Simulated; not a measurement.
**AlSiH (triplet): trial inputs and their diagnosis at distance Si1–Al2 = 2.847 Å**

3 inputs are run for AlSiH (triplet) as typed; the log has to tell whether the result can be used and what must change.

Program: an electronic-structure code, Gaussian basis. Level of theory: the settings change from run to run. These are calculated values, not measurements.

17 further runs of the same task are left out: 13 that didn't finish, 4 set aside as unsound or not needed.

## 1. The geometry

The geometry derives from a PBE0/def2-TZVP stationary point (not a proven minimum). One bond is set to the value named and the two fragments are kept rigid.

3 atoms, charge 0, spin multiplicity 3.

Atoms are counted from 1 here; the program's logs count them from 0.

Bond lengths: Al2–H3 1.599 Å.

## 2. Attempt 1

Contents of in.yaml:

```yaml
crystal:
  periodic: [false, false, false]
  atoms:
    - {symbol: Si, position_ang: [0.000000, 0.000000, 2.430955]}
    - {symbol: Al, position_ang: [0.000000, 0.000000, -0.416045]}
    - {symbol: H, position_ang: [0.000000, 0.000000, -2.014911]}
basis:
  gaussian: {orbitals: 6-31G}
magnetization: {spin_polarized: false, initial_magnetization: 2}
correlation: {method: fic_mrcisd_q_relaxed, electrons: all, active_space: {window: {electrons: 2, orbitals: 3}, states: [{multiplicity: 3, weights: [0.5, 0.5, 1, 0.5]}]}}
```

Launch:

```console
> dft run in.yaml --threads 1 --pin off --events-out ev --progress --plain --max-ram 2393MiB
```

Output:

```text
Functional definition: HF
  name "HF"
  cite "Fock, Z. Phys. 61, 126 (1930) doi:10.1007/BF01340294"
  parent pbe
  exchange = exact_x
  correlation = 0
544 factors; integrals over basis functions are off by at most 1.2e-7 eV
mean field evaluation 1: about -14456.3194 eV, gradient 6.3e0 eV
mean field evaluation 2: about -14456.3213 eV, gradient 6.3e0 eV
mean field evaluation 4: about -14456.8028 eV, gradient 8.3e-1 eV
mean field evaluation 8: about -14456.8169 eV, gradient 2.1e-2 eV
mean field -14456.81688582 eV, -531.2782213716 hartree, gradient 2.3e-6 eV, S^2 2.000000; 0 other end points of the search recorded, 0 dependent functions left out
reference -14456.81688582 eV, -531.2782213716 hartree; 15, 13 occupied and 13, 15 virtual orbitals, 544 factors
Error: 4 states are sought, and the space of determinants holds 3 states of this symmetry and spin
```

It took 0.3 s on 1 thread of Arm Neoverse V1, shared host.

What is wrong: The run stopped with an error. It says: «4 states are sought, and the space of determinants holds 3 states of this symmetry and spin». Cure: ask for fewer states or enlarge the space.

## 3. Attempt 2

Contents of in.yaml:

```yaml
crystal:
  periodic: [false, false, false]
  atoms:
    - {symbol: Si, position_ang: [0.000000, 0.000000, 2.430955]}
    - {symbol: Al, position_ang: [0.000000, 0.000000, -0.416045]}
    - {symbol: H, position_ang: [0.000000, 0.000000, -2.014911]}
basis:
  gaussian: {orbitals: 6-31G}
magnetization: {spin_polarized: false, initial_magnetization: 2}
correlation: {method: fic_mrcisd_q, electrons: outside_noble_gas, active_space: {window: {electrons: 4, orbitals: 3}, states: [{multiplicity: 3, weights: [1, 0.5, 1, 1]}], root: 0}}
```

Launched as before.

Output:

```text
Functional definition: HF
  name "HF"
  cite "Fock, Z. Phys. 61, 126 (1930) doi:10.1007/BF01340294"
  parent pbe
  exchange = exact_x
  correlation = 0
544 factors; integrals over basis functions are off by at most 1.2e-7 eV
mean field evaluation 1: about -14456.3194 eV, gradient 6.3e0 eV
mean field evaluation 2: about -14456.3213 eV, gradient 6.3e0 eV
mean field evaluation 4: about -14456.8028 eV, gradient 8.3e-1 eV
mean field evaluation 8: about -14456.8169 eV, gradient 2.1e-2 eV
mean field -14456.81688582 eV, -531.2782213716 hartree, gradient 2.3e-6 eV, S^2 2.000000; 0 other end points of the search recorded, 0 dependent functions left out
reference -14456.81688582 eV, -531.2782213716 hartree; 15, 13 occupied and 13, 15 virtual orbitals, 544 factors
Error: 4 states are sought, and the space of determinants holds 3 states of this symmetry and spin
```

Wall time 0.3 s (1 thread of Arm Neoverse V1, shared host).

**Diagnosis.** The run stopped with an error. It says: «4 states are sought, and the space of determinants holds 3 states of this symmetry and spin». Cure: ask for fewer states or enlarge the space.

## 4. Attempt 3

Contents of in.yaml:

```yaml
crystal:
  periodic: [false, false, false]
  atoms:
    - {symbol: Si, position_ang: [0.000000, 0.000000, 2.430955]}
    - {symbol: Al, position_ang: [0.000000, 0.000000, -0.416045]}
    - {symbol: H, position_ang: [0.000000, 0.000000, -2.014911]}
basis:
  gaussian: {orbitals: 6-31G}
correlation: {method: sc_nevpt2, electrons: outside_noble_gas, active_space: {window: {electrons: 4, orbitals: 4}}}
magnetization: {spin_polarized: true, initial_magnetization: 2}
```

The command is unchanged.

Output:

```text
Error: invalid value for `correlation.active_space`: it starts from restricted Hartree–Fock orbitals; set hamiltonian.xc: hf without magnetization.spin_polarized
```

It took 0.03 s on 1 thread of Arm Neoverse V1, shared host.

Diagnosis: The run was refused. An active space is asked on unrestricted orbitals. To mend it, drop spin_polarized: true.

## 5. Summary

| attempt | level | ended | cause | time |
| --- | --- | --- | --- | --- |
| 1 | MRCISD+Q(relaxed)(2,3)/6-31G | stopped by an error | 4 states are sought, and the space of determinants holds 3 states of this symmetry and spin | 0.3 s |
| 2 | MRCISD+Q(4,3)/6-31G | stopped by an error | 4 states are sought, and the space of determinants holds 3 states of this symmetry and spin | 0.3 s |
| 3 | NEVPT2(4,4)/6-31G | refused | an active space is asked on unrestricted orbitals | 0.03 s |

2 stopped by an error, 1 refused.
